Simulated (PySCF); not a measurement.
Zinc-blende GaP: MP2 at its full settings (GTH-HF pseudopotentials, correlation-consistent bases up to QZ and k meshes up to 4×4×4, combined and extrapolated) and at cheaper ones, in a cell of 2 atoms.

| level and setting | lattice parameter a (Å) | bulk modulus (GPa) |
|---|---|---|
| MP2 (PySCF) | 5.493 | 90.4 |
| MP2/6-31G* (2×2×2 k mesh) (PySCF) | 5.510 | 95.5 |
| MP2/GTH-DZVP (2×2×2 k mesh) (PySCF) | 5.347 | 114 |
| MP2/GTH-SZV (2×2×2 k mesh) (PySCF) | 5.642 | 81.1 |
| MP2/STO-3G (2×2×2 k mesh) (PySCF) | 5.275 | 134 |

Largest shifts from the full settings: lattice constant a -3.97 % (MP2/STO-3G (2×2×2 k mesh)), against a difference of +0.99 % of the full result from the reference 5.439 Å (measured, static lattice: zero-point anharmonic expansion removed; as tabulated in Mejia-Rodriguez and Trickey (2018), arXiv:1807.09216); bulk modulus +48 % (MP2/STO-3G (2×2×2 k mesh)), against a difference of +0.9 % of the full result from the reference 89.6 GPa (measured, 0 K value with the zero-point phonon effect removed; as tabulated in Mejia-Rodriguez and Trickey (2018), arXiv:1807.09216).

The full settings aren't shown to be converged themselves. The shifts don't come from basis and k mesh alone: the GTH-DZVP and GTH-SZV rows use GTH-PADE pseudopotentials, and the 6-31G* and STO-3G rows are all-electron and non-relativistic.

Run with cheap settings on purpose, which may leave them unconverged: MP2/6-31G* (2×2×2 k mesh), MP2/GTH-DZVP (2×2×2 k mesh), MP2/GTH-SZV (2×2×2 k mesh), MP2/STO-3G (2×2×2 k mesh).
